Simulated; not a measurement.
Antifluorite Mg₂Ge, treated with r²SCAN-D4 (plane waves, PAW).

Numerical settings: plane-wave cutoff 560 eV, 10×10×10 k mesh, Fermi–Dirac smearing 0.01 eV, scalar-relativistic PAW data made under PBE.

Cell (relaxed at this level):

```
CELL_PARAMETERS angstrom
      0.00000     3.17349     3.17349
      3.17349     0.00000     3.17349
      3.17349     3.17349     0.00000
ATOMIC_POSITIONS crystal
  Mg 0.25000 0.25000 0.25000
  Mg 0.75000 0.75000 0.75000
  Ge 0.00000 0.00000 0.00000
```

What does this level give for the band gap and smallest direct gap on the k points sampled?


* **band gap**: 0.43 eV (indirect)
* **smallest direct gap on the k points sampled**: 1.72 eV

Measured, for comparison: band gap 0.74 eV (temperature not stated, no zero-point or thermal correction, indirect, Γ–X; as tabulated in Ryu et al. (2019), arXiv:1905.06140).

Spin–orbit coupling is not included.

Computing time: about 90 core-seconds (a rough figure).
